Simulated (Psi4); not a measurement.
# PBE0/pcseg-2 run of HCl (hydrogen chloride)

Aim: energy and forces of HCl (hydrogen chloride). 

Program for the calculation: Psi4 1.11.

**Measured values to compare with.**

From NIST CCCBDB, for the gas: dipole moment 1.08 D.

The results are compared with them further down.

### 1 Starting point

HCl has 2 atoms, charge 0, and is taken as a singlet. SMILES: `Cl`. The coordinates come from a PBE0-D4/def2-TZVP relaxation.

Bond lengths: Cl1–H2 1.279 Å.

### 2 Energy and forces at PBE0/pcseg-2

clh.inp reads:

```
memory 1.6 GB

molecule molecule1 {
  0 1
  Cl     1.03179046    -0.33731611     0.53063510
  H     -1.03179046     0.33731611    -0.53063510
  units bohr
  symmetry c1
  no_reorient
  no_com
}

set basis pcseg-2
set reference rks
set puream true
set e_convergence 1e-09
set d_convergence 1e-08
set scf_type pk
set dft_radial_points 99
set dft_spherical_points 590

E, wfn = gradient("pbe0", return_wfn=True)
oeprop(wfn, "LOWDIN_CHARGES", "MULLIKEN_CHARGES", "QUADRUPOLE")
```

On the command line:

```bash
$ psi4 -n 1 clh.inp clh.out
```

clh.out:

```text
[...]
  Running in c1 symmetry.
[...]
  Nuclear repulsion =    7.034776967508856
[...]
  Multiplicity = 1
[...]
  Nalpha       = 9
  Nbeta        = 9
[...]
    Number of basis functions: 48
[...]
   @RKS iter   1:  -460.65081298917931   -9.40095e-02   4.89809e-03 DIIS/ADIIS
[...]
   @RKS iter   8:  -460.67351347231283   -1.36424e-12   3.13348e-09 DIIS
[...]
    Orbital Energies [Eh]
    ---------------------
    Doubly Occupied:
       1A   -101.692715     2A     -9.536720     3A     -7.270483
       4A     -7.262106     5A     -7.262106     6A     -0.868939
       7A     -0.487893     8A     -0.347910     9A     -0.347910
[...]
  @RKS Final Energy:  -460.67351347231283
   => Energetics <=
    Nuclear Repulsion Energy =              7.0347769675088561
    One-Electron Energy =                -650.0794306147347470
    Two-Electron Energy =                 203.8559517109359263
    DFT Exchange-Correlation Energy =     -21.4848115360228640
    Empirical Dispersion Energy =           0.0000000000000000
    VV10 Nonlocal Energy =                  0.0000000000000000
    Total Energy =                       -460.6735134723128340
[...]
  -Total Gradient:
     Atom            X                  Y                   Z
    ------   -----------------  -----------------  -----------------
       1       -0.000048978863     0.000016012322    -0.000025189132
       2        0.000049187033    -0.000016080376     0.000025296189
[...]
 Multipole Moments:
 ------------------------------------------------------------------------------------
     Multipole            Electronic (a.u.)      Nuclear  (a.u.)        Total (a.u.)
 ------------------------------------------------------------------------------------
 L = 1.  Multiply by 2.5417464519 to convert [e a0] to [Debye]
 Dipole X            :        -16.9388188           16.5086474           -0.4301715
 Dipole Y            :          5.5376907           -5.3970578            0.1406330
 Dipole Z            :         -8.7113927            8.4901616           -0.2212311
 Magnitude           :                                                    0.5037542
 L = 2.  Multiply by 1.3450342976 to convert [e a0^2] to [Debye ang]
 Quadrupole XX       :        -28.3744175           19.1626480           -9.2117695
 Quadrupole XY       :          5.8864856           -6.2647118           -0.3782262
[...]
  Mulliken Charges: (a.u.)
   Center  Symbol    Alpha    Beta     Spin     Total
       1    CL     8.58713  8.58713  0.00000 -0.17425
       2     H     0.41287  0.41287  0.00000  0.17425
   Total alpha =  9.00000, Total beta =  9.00000, Total charge =  0.00000
  Lowdin Charges: (a.u.)
   Center  Symbol    Alpha    Beta     Spin     Total
       1    CL     8.41139  8.41139  0.00000  0.17723
       2     H     0.58861  0.58861  0.00000 -0.17723
  Total alpha =  9.00000, Total beta =  9.00000, Total charge =  0.00000
[...]
```

It took 2.2 s on 1 thread of AMD EPYC 9R45 (Zen 5), shared host; peak memory 0.38 GiB.

### 3 Summary of results

Level: PBE0/pcseg-2.

```
                quantity          value
            total energy  -460.67351 Eh
           dipole moment         1.28 D
             HOMO energy       -9.47 eV
             LUMO energy        0.13 eV
           HOMO–LUMO gap        9.59 eV
largest force on an atom     0.003 eV/Å
```

Experiment gives 1.08 D for the dipole moment (NIST CCCBDB), so the computed value is 0.20 D (19 %) too high.
